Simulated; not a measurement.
# AlNH (quartet): one geometry, many settings at distance N2–H3 = 3.574 Å, part 2 of 2

Gaussian basis; the settings change from run to run.

### Step 5. CCSDT(Q)/B on UHF/cc-pVDZ

The input, in.yaml:

```yaml
crystal:
  periodic: [false, false, false]
  atoms:
    - {symbol: Al, position_ang: [0.000000, 0.024362, 0.713787]}
    - {symbol: N, position_ang: [0.000000, 0.177123, -1.189062]}
    - {symbol: H, position_ang: [0.000000, -3.113523, -2.583739]}
basis:
  gaussian: {orbitals: cc-pVDZ}
magnetization: {spin_polarized: true, initial_magnetization: 3}
correlation: {method: ccsdt_q_b, electrons: valence}
output: {forces: true}
```

Started as:

```sh
> dft run in.yaml --threads 1 --pin off --events-out ev --progress --plain --max-ram 2393MiB
```

What it wrote:

```text
Functional definition: HF
  name "HF"
  cite "Fock, Z. Phys. 61, 126 (1930) doi:10.1007/BF01340294"
  parent pbe
  exchange = exact_x
  correlation = 0
649 factors; integrals over basis functions are off by at most 2.3e-7 eV
mean field evaluation 1: about -8072.5013 eV, gradient 1.4e1 eV
mean field evaluation 2: about -8072.5311 eV, gradient 1.4e1 eV
mean field evaluation 4: about -8075.2493 eV, gradient 3.1e0 eV
mean field evaluation 8: about -8075.5771 eV, gradient 4.1e-1 eV
mean field evaluation 16: about -8075.7833 eV, gradient 1.7e0 eV
mean field evaluation 32: about -8075.2148 eV, gradient 3.1e0 eV
mean field evaluation 64: about -8075.5818 eV, gradient 1.0e-5 eV
mean field evaluation 96: about -8075.5745 eV, gradient 2.2e-6 eV
mean field evaluation 128: about -8076.0945 eV, gradient 9.6e-3 eV
mean field evaluation 160: about -8076.0922 eV, gradient 9.0e-2 eV
mean field evaluation 192: about -8076.0942 eV, gradient 6.9e-2 eV
mean field evaluation 224: about -8076.0926 eV, gradient 1.1e-2 eV
mean field evaluation 256: about -8075.5745 eV, gradient 1.7e-2 eV
mean field evaluation 288: about -8076.0939 eV, gradient 7.8e-2 eV
mean field evaluation 320: about -8072.9838 eV, gradient 1.1e1 eV
mean field evaluation 352: about -8074.2049 eV, gradient 1.7e-1 eV
mean field evaluation 384: about -8074.2051 eV, gradient 1.7e-1 eV
mean field evaluation 416: about -8074.2287 eV, gradient 3.1e-1 eV
mean field evaluation 448: about -8075.5317 eV, gradient 8.5e-1 eV
mean field evaluation 480: about -8076.0919 eV, gradient 4.5e-2 eV
mean field evaluation 512: about -8075.5590 eV, gradient 5.8e-1 eV
mean field evaluation 544: about -8072.8835 eV, gradient 1.9e-1 eV
mean field evaluation 576: about -8072.8867 eV, gradient 7.3e-2 eV
mean field evaluation 608: about -8076.0533 eV, gradient 1.5e0 eV
mean field evaluation 640: about -8075.5744 eV, gradient 2.5e-2 eV
mean field evaluation 672: about -8073.4143 eV, gradient 5.9e-3 eV
mean field evaluation 704: about -8072.8819 eV, gradient 2.7e-1 eV
mean field evaluation 736: about -8074.1198 eV, gradient 9.0e-1 eV
mean field evaluation 768: about -8074.2056 eV, gradient 1.3e-1 eV
mean field evaluation 800: about -8074.1801 eV, gradient 3.6e-1 eV
mean field evaluation 832: about -8071.2910 eV, gradient 2.2e0 eV
mean field evaluation 864: about -8074.4313 eV, gradient 3.5e-1 eV
mean field evaluation 896: about -8072.0333 eV, gradient 4.9e0 eV
mean field evaluation 928: about -8074.2079 eV, gradient 1.7e-1 eV
mean field evaluation 960: about -8074.2044 eV, gradient 1.2e-1 eV
mean field evaluation 992: about -8074.1931 eV, gradient 1.7e-1 eV
mean field evaluation 1024: about -8070.6903 eV, gradient 1.6e0 eV
mean field evaluation 1056: about -8070.9328 eV, gradient 1.3e0 eV
mean field evaluation 1088: about -8073.4191 eV, gradient 1.0e-2 eV
mean field evaluation 1120: about -8075.2986 eV, gradient 2.0e0 eV
mean field evaluation 1152: about -8076.0900 eV, gradient 2.7e-2 eV
mean field evaluation 1184: about -8073.4616 eV, gradient 7.8e0 eV
mean field evaluation 1216: about -8074.9021 eV, gradient 5.2e0 eV
mean field evaluation 1248: about -8070.7763 eV, gradient 2.9e0 eV
mean field evaluation 1280: about -8075.5818 eV, gradient 9.0e-3 eV
mean field evaluation 1312: about -8074.6217 eV, gradient 6.8e0 eV
mean field evaluation 1344: about -8071.5618 eV, gradient 8.9e0 eV
mean field evaluation 1376: about -8071.2890 eV, gradient 1.6e1 eV
mean field evaluation 1408: about -8069.9867 eV, gradient 8.9e0 eV
mean field evaluation 1440: about -8075.6101 eV, gradient 4.7e-1 eV
mean field evaluation 1472: about -8075.5818 eV, gradient 2.2e-4 eV
mean field evaluation 1504: about -8074.4309 eV, gradient 4.1e-1 eV
mean field evaluation 1536: about -8076.0573 eV, gradient 2.9e-1 eV
mean field -8076.09458250 eV, -296.7910017333 hartree, gradient 9.1e-6 eV, S^2 3.848862; 25 other end points of the search recorded, 0 dependent functions left out
determinant -8076.09458250 eV, -296.7910017333 hartree, with singles and doubles -8080.65974960 eV, -296.9587685299 hartree
determinant -8076.09238304 eV, -296.7909209048 hartree, with singles and doubles -8080.65844362 eV, -296.9587205361 hartree
determinant -8075.58181696 eV, -296.7721579475 hartree, with singles and doubles -8080.48367685 eV, -296.9522979756 hartree
determinant -8075.57450581 eV, -296.7718892675 hartree, with singles and doubles -8080.47717064 eV, -296.9520588770 hartree
determinant -8074.44168852 eV, -296.7302589999 hartree, with singles and doubles -8078.39062493 eV, -296.8753797364 hartree
determinant -8074.43943595 eV, -296.7301762195 hartree, with singles and doubles -8078.38748347 eV, -296.8752642899 hartree
determinant -8073.41913067 eV, -296.6926806923 hartree, with singles and doubles -8077.45417767 eV, -296.8409659341 hartree
determinant -8073.41430439 eV, -296.6925033295 hartree, with singles and doubles -8077.44758987 eV, -296.8407238371 hartree
determinant -8072.89053632 eV, -296.6732552080 hartree, with singles and doubles -8077.57407473 eV, -296.8453720698 hartree
determinant -8072.88745073 eV, -296.6731418146 hartree, with singles and doubles -8077.56882329 eV, -296.8451790831 hartree
determinant -8072.70170246 eV, -296.6663156915 hartree, with singles and doubles -8076.54274855 eV, -296.8074715319 hartree
determinant -8072.69417391 eV, -296.6660390226 hartree, with singles and doubles -8076.53441626 eV, -296.8071653261 hartree
determinant -8076.09458250 eV, -296.7910017333 hartree, with singles and doubles -8080.66455766 eV, -296.9589452227 hartree
determinant -8076.09238304 eV, -296.7909209048 hartree, with singles and doubles -8080.66453829 eV, -296.9589445110 hartree
determinant -8075.58181696 eV, -296.7721579475 hartree, with singles and doubles -8080.49640695 eV, -296.9527657983 hartree
determinant -8075.57450581 eV, -296.7718892675 hartree, with singles and doubles -8080.49006092 eV, -296.9525325859 hartree
determinant -8076.08921011 eV, -296.7908043018 hartree, with singles and doubles -8080.66496903 eV, -296.9589603403 hartree
determinant -8076.08921011 eV, -296.7908043018 hartree, with singles and doubles -8080.66565966 eV, -296.9589857206 hartree
6 core orbitals not correlated: weight in the atoms' cores, before any rotation towards them, 1.000 or more for the frozen orbitals, at most 0.000 for the correlated occupied ones
reference -8076.08921011 eV, -296.7908043018 hartree; 6, 3 occupied and 25, 28 virtual orbitals, 649 factors
second order -3.73543624 eV of doubles, -0.00000000 eV of singles
cycle   1  -4.29700916 eV  change   -5.6e-1 eV  update   7.9e-2
cycle   2  -4.60238073 eV  change   -3.1e-1 eV  update   3.7e-2
cycle   3  -4.69257011 eV  change   -9.0e-2 eV  update   2.1e-2
cycle   4  -4.69142012 eV  change    1.1e-3 eV  update   7.4e-3
cycle   5  -4.69377498 eV  change   -2.4e-3 eV  update   4.0e-3
cycle   6  -4.69700111 eV  change   -3.2e-3 eV  update   2.4e-3
cycle   7  -4.69695647 eV  change    4.5e-5 eV  update   1.4e-3
cycle   8  -4.69761949 eV  change   -6.6e-4 eV  update   9.4e-4
cycle   9  -4.69827523 eV  change   -6.6e-4 eV  update   5.5e-4
cycle  10  -4.69800706 eV  change    2.7e-4 eV  update   3.8e-4
cycle  11  -4.69807935 eV  change   -7.2e-5 eV  update   3.1e-4
cycle  12  -4.69805329 eV  change    2.6e-5 eV  update   2.8e-4
cycle  13  -4.69806153 eV  change   -8.2e-6 eV  update   2.7e-4
cycle  14  -4.69811494 eV  change   -5.3e-5 eV  update   2.7e-4
cycle  15  -4.69815774 eV  change   -4.3e-5 eV  update   2.6e-4
cycle  16  -4.69816223 eV  change   -4.5e-6 eV  update   2.6e-4
cycle  17  -4.69813531 eV  change    2.7e-5 eV  update   2.5e-4
cycle  18  -4.69808172 eV  change    5.4e-5 eV  update   2.4e-4
cycle  19  -4.69809023 eV  change   -8.5e-6 eV  update   2.2e-4
cycle  20  -4.69819321 eV  change   -1.0e-4 eV  update   2.1e-4
cycle  21  -4.69833631 eV  change   -1.4e-4 eV  update   1.9e-4
cycle  22  -4.69841180 eV  change   -7.5e-5 eV  update   1.6e-4
cycle  23  -4.69848496 eV  change   -7.3e-5 eV  update   1.3e-4
cycle  24  -4.69847928 eV  change    5.7e-6 eV  update   1.1e-4
cycle  25  -4.69847006 eV  change    9.2e-6 eV  update   7.7e-5
cycle  26  -4.69848050 eV  change   -1.0e-5 eV  update   5.3e-5
cycle  27  -4.69849022 eV  change   -9.7e-6 eV  update   3.4e-5
cycle  28  -4.69849768 eV  change   -7.5e-6 eV  update   2.5e-5
cycle  29  -4.69849944 eV  change   -1.8e-6 eV  update   1.9e-5
cycle  30  -4.69849591 eV  change    3.5e-6 eV  update   1.4e-5
cycle  31  -4.69849312 eV  change    2.8e-6 eV  update   1.2e-5
cycle  32  -4.69848911 eV  change    4.0e-6 eV  update   1.0e-5
cycle  33  -4.69849003 eV  change   -9.2e-7 eV  update   8.6e-6
cycle  34  -4.69849200 eV  change   -2.0e-6 eV  update   7.6e-6
cycle  35  -4.69849426 eV  change   -2.3e-6 eV  update   6.7e-6
cycle  36  -4.69849434 eV  change   -8.3e-8 eV  update   6.0e-6
cycle  37  -4.69849427 eV  change    7.2e-8 eV  update   5.5e-6
cycle  38  -4.69849380 eV  change    4.7e-7 eV  update   5.3e-6
cycle  39  -4.69849425 eV  change   -4.5e-7 eV  update   5.2e-6
cycle  40  -4.69849519 eV  change   -9.4e-7 eV  update   5.1e-6
cycle  41  -4.69849712 eV  change   -1.9e-6 eV  update   4.9e-6
cycle  42  -4.69849896 eV  change   -1.8e-6 eV  update   4.6e-6
cycle  43  -4.69849938 eV  change   -4.2e-7 eV  update   4.0e-6
cycle  44  -4.69849994 eV  change   -5.6e-7 eV  update   3.4e-6
cycle  45  -4.69850070 eV  change   -7.6e-7 eV  update   2.7e-6
cycle  46  -4.69850179 eV  change   -1.1e-6 eV  update   2.0e-6
cycle  47  -4.69850237 eV  change   -5.8e-7 eV  update   1.5e-6
cycle  48  -4.69850262 eV  change   -2.4e-7 eV  update   1.1e-6
perturbative correction -0.00773772 eV, -0.0002843558 hartree
the calculation of the forces begins
mean field evaluation 1568: about -8076.0892 eV, gradient 6.4e-6 eV
Total energy: -8080.79545045 eV, -296.9637554440 hartree
Atom 0 at     0.000000     0.024362     0.713787 Å, force    -0.000000    -0.061469     0.850202 eV/Å
Atom 1 at     0.000000     0.177123    -1.189062 Å, force    -0.000000     0.064404    -0.845034 eV/Å
Atom 2 at     0.000000    -3.113523    -2.583739 Å, force     0.000000    -0.002936    -0.005168 eV/Å
Dipole moment:    -0.000000     0.027631     0.241944 e Å
```

Run time: 98 s. Hardware: 1 thread of Arm Neoverse V2, shared host; peak memory 0.75 GiB.

From the report: ⟨S²⟩ of the determinant 3.765 (pure quartet: 3.75); correlation -4.7062 eV; T1 0.031; largest double amplitude 0.09.

### Step 6. The runs in one table

 † marks a result that the program doubts.

| level | correlated | functions | energy (eV) | time |
| --- | --- | --- | --- | --- |
| NEVPT4(SD)(3,4)/6-31G † | all | 24 | -8077.6773 | 1.1 s |
| HF/6-31++G** |  | 48 | -8075.5824 | 0.9 s |
| BCCD(T) on ROHF/def2-SVPD | outside noble gas | 52 | -8077.6058 | 15 s |
| CCSDT(Q)/B on UHF/cc-pVDZ | valence | 37 | -8080.7955 | 98 s |

### Step 7. Results

The summary covers parts 1 to 2.

```
quantity                            value
    runs                                4
quickest              HF/6-31++G**, 0.9 s
 slowest  CCSDT(Q)/B on UHF/cc-pVDZ, 98 s
```

Total energies in different bases, with other cores or another treatment of relativity can't be set against each other. CCSDT(Q)/B on UHF/cc-pVDZ took 109 times as long as HF/6-31++G**; the jobs differ in more than the method.
